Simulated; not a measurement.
# P₂ (triplet): one geometry, many settings at distance P1–P2 = 1.614 Å

What do other methods and options give for P₂ (triplet) at this geometry, and how long do they take?

The runs use an electronic-structure code, Gaussian basis; the settings change from run to run.

33 further runs of the same task are left out: 10 for a known fault of the program, 23 that didn't finish.

## 1. The geometry

The geometry derives from a PBE0/def2-TZVP stationary point (not a proven minimum). One bond is set to the value named and the two fragments are kept rigid.

2 atoms, charge 0, spin multiplicity 3.

Atoms are counted from 1 here; the program's logs count them from 0.

Bond lengths: P1–P2 1.614 Å.

## 2. CASCI(8,6)/6-31G

in.yaml reads:

```yaml
crystal:
  periodic: [false, false, false]
  atoms:
    - {symbol: P, position_ang: [0.000000, 0.000000, 0.000000]}
    - {symbol: P, position_ang: [0.000000, 0.000000, 1.614000]}
basis:
  gaussian: {orbitals: 6-31G, fitting: {mean_field: def2-universal-jkfit}}
magnetization: {spin_polarized: false, initial_magnetization: 2}
correlation: {active_space: {window: {electrons: 8, orbitals: 6}, fixed_orbitals: true}}
output: {forces: true}
```

Launch:

```console
$ dft run in.yaml --threads 1 --pin off --events-out ev --progress --plain --max-ram 2393MiB
```

What it wrote:

```text
Functional definition: HF
  name "HF"
  cite "Fock, Z. Phys. 61, 126 (1930) doi:10.1007/BF01340294"
  parent pbe
  exchange = exact_x
  correlation = 0
256 factors; integrals over basis functions are off by at most 9.8e-4 eV
mean field evaluation 1: about -18533.2396 eV, gradient 6.0e0 eV
mean field evaluation 2: about -18533.4446 eV, gradient 1.4e0 eV
mean field evaluation 4: about -18533.4533 eV, gradient 3.5e-4 eV
mean field evaluation 8: about -18533.4650 eV, gradient 9.7e-2 eV
mean field evaluation 16: about -18533.4533 eV, gradient 9.0e-7 eV
mean field evaluation 32: about -18532.5264 eV, gradient 9.7e-7 eV
mean field evaluation 64: about -18532.9229 eV, gradient 1.9e0 eV
mean field evaluation 96: about -18533.4533 eV, gradient 4.5e-3 eV
mean field -18533.46519172 eV, -681.0922833618 hartree, gradient 2.1e-6 eV, S^2 2.000000; 18 other end points of the search recorded, 0 dependent functions left out
reference -18533.46519172 eV, -681.0922833618 hartree; 16, 14 occupied and 10, 12 virtual orbitals, 256 factors
state -18534.58077007 eV, -681.1332801101 hartree
the calculation of the forces begins
Total energy: -18534.58077007 eV, -681.1332801101 hartree
Atom 0 at     0.000000     0.000000     0.000000 Å, force     0.000000     0.000000   -28.384287 eV/Å
Atom 1 at     0.000000     0.000000     1.614000 Å, force    -0.000000    -0.000000    28.384287 eV/Å
Dipole moment:     0.019795    -0.000000    -0.000000 e Å
```

Wall time 0.75 s (1 thread of Arm Neoverse V1, shared host).

From the report: 52 determinants; active occupations 1.98, 1.96, 1.94, 1.03, 1.02, 0.07.

## 3. CCSDT(Q)/B on UHF/6-31G

in.yaml reads:

```yaml
crystal:
  periodic: [false, false, false]
  atoms:
    - {symbol: P, position_ang: [0.000000, 0.000000, 0.000000]}
    - {symbol: P, position_ang: [0.000000, 0.000000, 1.614000]}
basis:
  gaussian: {orbitals: 6-31G}
magnetization: {spin_polarized: true, initial_magnetization: 2}
correlation: {method: ccsdt_q_b, electrons: outside_noble_gas}
scf: {omitted_lower_state_checks: [cluster_reference]}
output: {forces: true}
```

Same command.

What it wrote:

```text
Functional definition: HF
  name "HF"
  cite "Fock, Z. Phys. 61, 126 (1930) doi:10.1007/BF01340294"
  parent pbe
  exchange = exact_x
  correlation = 0
these checks for a lower state are left out or cut short: cluster_reference
493 factors; integrals over basis functions are off by at most 4.3e-8 eV
mean field evaluation 1: about -18533.2827 eV, gradient 5.1e0 eV
mean field evaluation 2: about -18533.2934 eV, gradient 5.1e0 eV
mean field evaluation 4: about -18533.5618 eV, gradient 3.5e-1 eV
mean field evaluation 8: about -18533.5635 eV, gradient 2.3e-6 eV
mean field evaluation 16: about -18533.5635 eV, gradient 9.3e-6 eV
mean field evaluation 32: about -18533.3196 eV, gradient 1.5e-6 eV
mean field evaluation 64: about -18533.1504 eV, gradient 1.3e0 eV
mean field evaluation 96: about -18533.5632 eV, gradient 6.1e-2 eV
mean field evaluation 128: about -18533.5299 eV, gradient 1.3e0 eV
mean field -18533.56349673 eV, -681.0958960043 hartree, gradient 1.2e-6 eV, S^2 2.011941; 17 other end points of the search recorded, 0 dependent functions left out
10 core orbitals not correlated: weight in the atoms' cores, before any rotation towards them, 1.000 or more for the frozen orbitals, at most 0.000 for the correlated occupied ones
reference -18533.56349673 eV, -681.0958960043 hartree; 6, 4 occupied and 10, 12 virtual orbitals, 493 factors
second order -2.57723804 eV of doubles, -0.00000000 eV of singles
cycle   1  -2.75033179 eV  change   -1.7e-1 eV  update   6.2e-2
cycle   2  -2.92637844 eV  change   -1.8e-1 eV  update   2.5e-2
cycle   3  -2.97224787 eV  change   -4.6e-2 eV  update   1.1e-2
cycle   4  -2.97366914 eV  change   -1.4e-3 eV  update   3.8e-3
cycle   5  -2.97466248 eV  change   -9.9e-4 eV  update   1.3e-3
cycle   6  -2.97466347 eV  change   -9.9e-7 eV  update   5.0e-4
cycle   7  -2.97466072 eV  change    2.7e-6 eV  update   1.8e-4
cycle   8  -2.97473175 eV  change   -7.1e-5 eV  update   7.7e-5
cycle   9  -2.97472748 eV  change    4.3e-6 eV  update   3.1e-5
cycle  10  -2.97471738 eV  change    1.0e-5 eV  update   1.0e-5
cycle  11  -2.97472076 eV  change   -3.4e-6 eV  update   4.0e-6
cycle  12  -2.97472059 eV  change    1.6e-7 eV  update   1.5e-6
cycle  13  -2.97472061 eV  change   -1.3e-8 eV  update   7.5e-7
cycle  14  -2.97472017 eV  change    4.4e-7 eV  update   3.1e-7
cycle  15  -2.97472005 eV  change    1.2e-7 eV  update   1.0e-7
cycle  16  -2.97472011 eV  change   -5.9e-8 eV  update   4.1e-8
perturbative correction -0.01984940 eV, -0.0007294519 hartree
the calculation of the forces begins
Total energy: -18536.55806624 eV, -681.2059444038 hartree
Atom 0 at     0.000000     0.000000     0.000000 Å, force    -0.000000     0.000000   -29.115844 eV/Å
Atom 1 at     0.000000     0.000000     1.614000 Å, force    -0.000000     0.000000    29.115844 eV/Å
Dipole moment:     0.000000     0.000000     0.000000 e Å
Checks for a lower state left out: cluster_reference
```

Wall time 12 s (1 thread of Arm Neoverse V1, shared host).

From the report: ⟨S²⟩ of the determinant 2.012 (pure triplet: 2.00); correlation -2.9946 eV; T1 0.011; largest double amplitude 0.11.

## 4. CCSDT(Q)/B/6-31G

in.yaml: that of step 3 with these lines changed.

```diff
@@ -8,4 +8,4 @@
 magnetization: {spin_polarized: true, initial_magnetization: 2}
+hamiltonian: {xc: {name: B3LYP}}
 correlation: {method: ccsdt_q_b, electrons: outside_noble_gas}
-scf: {omitted_lower_state_checks: [cluster_reference]}
-output: {forces: true}
+accuracy: high
```

Launched as before.

What it wrote:

```text
Functional definition: B3LYP
  name "B3LYP"
  cite "Stephens, Devlin, Chabalowski & Frisch, J. Phys. Chem. 98, 11623 (1994) doi:10.1021/j100096a001"
  cite "Becke, Phys. Rev. A 38, 3098 (1988) doi:10.1103/PhysRevA.38.3098"
  cite "Lee, Yang & Parr, Phys. Rev. B 37, 785 (1988) doi:10.1103/PhysRevB.37.785"
  cite "Vosko, Wilk & Nusair, Can. J. Phys. 58, 1200 (1980) doi:10.1139/p80-159"
  parameter a0 = 0.2
  parameter ax = 0.72
  parameter ac = 0.81
  exchange = (1 - a0 - ax)*slater_x + ax*b88_x + a0*exact_x
  correlation = (1 - ac)*vwn_rpa_c + ac*lyp_c
509 factors; integrals over basis functions are off by at most 2.6e-9 eV
mean field evaluation 1: about -18567.7947 eV, gradient 4.6e0 eV
mean field evaluation 2: about -18567.7988 eV, gradient 4.6e0 eV
mean field evaluation 4: about -18567.9952 eV, gradient 1.0e-1 eV
mean field evaluation 8: about -18567.9954 eV, gradient 4.2e-4 eV
mean field evaluation 16: about -18567.9954 eV, gradient 2.5e-8 eV
mean field evaluation 32: about -18567.9203 eV, gradient 8.2e-1 eV
mean field -18567.99536365 eV, -682.3612437750 hartree, gradient 2.0e-8 eV, S^2 2.002331; 4 other end points of the search recorded, 0 dependent functions left out
10 core orbitals not correlated: weight in the atoms' cores, before any rotation towards them, 1.000 or more for the frozen orbitals, at most 0.000 for the correlated occupied ones
reference -18533.35024938 eV, -681.0880593086 hartree; 6, 4 occupied and 10, 12 virtual orbitals, 509 factors
second order -2.71087667 eV of doubles, -0.10599890 eV of singles
cycle   1  -2.88498564 eV  change   -7.4e-2 eV  update   6.0e-2
cycle   2  -3.04664170 eV  change   -1.6e-1 eV  update   2.4e-2
cycle   3  -3.10171707 eV  change   -5.5e-2 eV  update   1.1e-2
cycle   4  -3.10168774 eV  change    2.9e-5 eV  update   3.7e-3
cycle   5  -3.10222247 eV  change   -5.3e-4 eV  update   1.4e-3
cycle   6  -3.10224184 eV  change   -1.9e-5 eV  update   4.9e-4
cycle   7  -3.10225458 eV  change   -1.3e-5 eV  update   1.7e-4
cycle   8  -3.10231337 eV  change   -5.9e-5 eV  update   7.8e-5
cycle   9  -3.10230967 eV  change    3.7e-6 eV  update   3.1e-5
cycle  10  -3.10230296 eV  change    6.7e-6 eV  update   9.9e-6
cycle  11  -3.10230646 eV  change   -3.5e-6 eV  update   3.8e-6
cycle  12  -3.10230612 eV  change    3.4e-7 eV  update   1.5e-6
cycle  13  -3.10230590 eV  change    2.3e-7 eV  update   7.6e-7
cycle  14  -3.10230550 eV  change    4.0e-7 eV  update   3.0e-7
cycle  15  -3.10230545 eV  change    5.2e-8 eV  update   1.2e-7
cycle  16  -3.10230553 eV  change   -8.4e-8 eV  update   4.6e-8
cycle  17  -3.10230552 eV  change    1.0e-8 eV  update   2.7e-8
cycle  18  -3.10230551 eV  change    6.7e-9 eV  update   1.6e-8
cycle  19  -3.10230508 eV  change    4.3e-7 eV  update   1.1e-7
cycle  20  -3.10230506 eV  change    1.8e-8 eV  update   4.5e-8
cycle  21  -3.10230503 eV  change    3.5e-8 eV  update   2.1e-8
cycle  22  -3.10230503 eV  change   -1.8e-9 eV  update   8.5e-9
cycle  23  -3.10230503 eV  change   1.4e-10 eV  update   4.7e-9
cycle  24  -3.10230503 eV  change   1.0e-10 eV  update   1.8e-9
cycle  25  -3.10230503 eV  change   -1.3e-9 eV  update  6.9e-10
cycle  26  -3.10230503 eV  change  -3.3e-10 eV  update  3.8e-10
perturbative correction -0.02149576 eV, -0.0007899545 hartree
Total energy: -18536.47405016 eV, -681.2028568702 hartree
```

Wall time 6.5 s (1 thread of Arm Neoverse V1, shared host).

From the report: ⟨S²⟩ of the determinant 2.002 (pure triplet: 2.00); correlation -3.1238 eV; T1 0.012; largest double amplitude 0.11. The orbitals are Kohn-Sham ones, so correlation energy and T1 don't compare with those on Hartree-Fock orbitals.

## 5. CCSDT(Q)/B on UHF/6-31G*

in.yaml: that of step 4 with these lines changed.

```diff
@@ -6,6 +6,5 @@
 basis:
-  gaussian: {orbitals: 6-31G}
+  gaussian: {orbitals: "6-31G*"}
 magnetization: {spin_polarized: true, initial_magnetization: 2}
-hamiltonian: {xc: {name: B3LYP}}
 correlation: {method: ccsdt_q_b, electrons: outside_noble_gas}
-accuracy: high
+scf: {lower_state_search: off}
```

Same command.

What it wrote:

```text
Functional definition: HF
  name "HF"
  cite "Fock, Z. Phys. 61, 126 (1930) doi:10.1007/BF01340294"
  parent pbe
  exchange = exact_x
  correlation = 0
these checks for a lower state are left out or cut short: stability, starts, cluster_reference, orbital_swaps, neighbouring_geometries, increment
584 factors; integrals over basis functions are off by at most 8.2e-8 eV
mean field evaluation 1: about -18535.9907 eV, gradient 6.6e0 eV
mean field evaluation 2: about -18536.0469 eV, gradient 6.6e0 eV
mean field evaluation 4: about -18536.4242 eV, gradient 5.6e-1 eV
mean field evaluation 8: about -18536.4290 eV, gradient 1.0e-3 eV
mean field -18536.42902851 eV, -681.2012023550 hartree, gradient 6.1e-6 eV, S^2 2.022052; 0 other end points of the search recorded, 0 dependent functions left out
10 core orbitals not correlated: weight in the atoms' cores, before any rotation towards them, 1.000 or more for the frozen orbitals, at most 0.000 for the correlated occupied ones
reference -18536.42902851 eV, -681.2012023550 hartree; 6, 4 occupied and 22, 24 virtual orbitals, 584 factors
second order -5.05275351 eV of doubles, -0.00000000 eV of singles
cycle   1  -5.40332453 eV  change   -3.5e-1 eV  update   8.3e-2
cycle   2  -5.75394554 eV  change   -3.5e-1 eV  update   3.8e-2
cycle   3  -5.93896387 eV  change   -1.9e-1 eV  update   1.8e-2
cycle   4  -5.92167552 eV  change    1.7e-2 eV  update   4.9e-3
cycle   5  -5.92658204 eV  change   -4.9e-3 eV  update   2.1e-3
cycle   6  -5.92828173 eV  change   -1.7e-3 eV  update   9.4e-4
cycle   7  -5.92776009 eV  change    5.2e-4 eV  update   3.1e-4
cycle   8  -5.92777706 eV  change   -1.7e-5 eV  update   1.5e-4
cycle   9  -5.92779618 eV  change   -1.9e-5 eV  update   6.1e-5
cycle  10  -5.92773902 eV  change    5.7e-5 eV  update   2.8e-5
cycle  11  -5.92777463 eV  change   -3.6e-5 eV  update   1.2e-5
cycle  12  -5.92777623 eV  change   -1.6e-6 eV  update   4.7e-6
cycle  13  -5.92777910 eV  change   -2.9e-6 eV  update   1.8e-6
cycle  14  -5.92777919 eV  change   -8.6e-8 eV  update   6.7e-7
perturbative correction -0.02187222 eV, -0.0008037894 hartree
Total energy: -18542.37867992 eV, -681.4198480115 hartree
Checks for a lower state left out: stability, starts, cluster_reference, orbital_swaps, neighbouring_geometries, increment
```

Wall time 7.5 s (1 thread of Arm Neoverse V1, shared host).

From the report: ⟨S²⟩ of the determinant 2.022 (pure triplet: 2.00); correlation -5.9497 eV; T1 0.014; largest double amplitude 0.10.

## 6. All runs side by side

Where basis and cores are those of an earlier FCI/6-31G run (-18536.5608 eV), and the state is the same kind, the miss against it is given.

```
                               level         correlated  functions  energy (eV)  from FCI (meV)    time
                    CASCI(8,6)/6-31G                            26  -18534.5808          1980.0  0.75 s
             CCSDT(Q)/B on UHF/6-31G  outside noble gas         26  -18536.5581             2.7    12 s
CCSDT(Q)/B/6-31G (on B3LYP orbitals)  outside noble gas         26  -18536.4741            86.7   6.5 s
            CCSDT(Q)/B on UHF/6-31G*  outside noble gas         38  -18542.3787                   7.5 s
```

## 7. What came out

| quantity | value |
| --- | --- |
| runs | 4 |
| quickest | CASCI(8,6)/6-31G, 0.75 s |
| slowest | CCSDT(Q)/B on UHF/6-31G, 12 s |

Total energies in different bases, with other cores or another treatment of relativity can't be set against each other. CCSDT(Q)/B on UHF/6-31G took 15 times as long as CASCI(8,6)/6-31G; the jobs differ in more than the method. Among the correlated runs with a miss given, it spans +3 to +87 meV. Hartree-Fock, CASSCF and CASCI lack dynamic correlation by design. Cores frozen from Kohn-Sham orbitals shift the total energy.
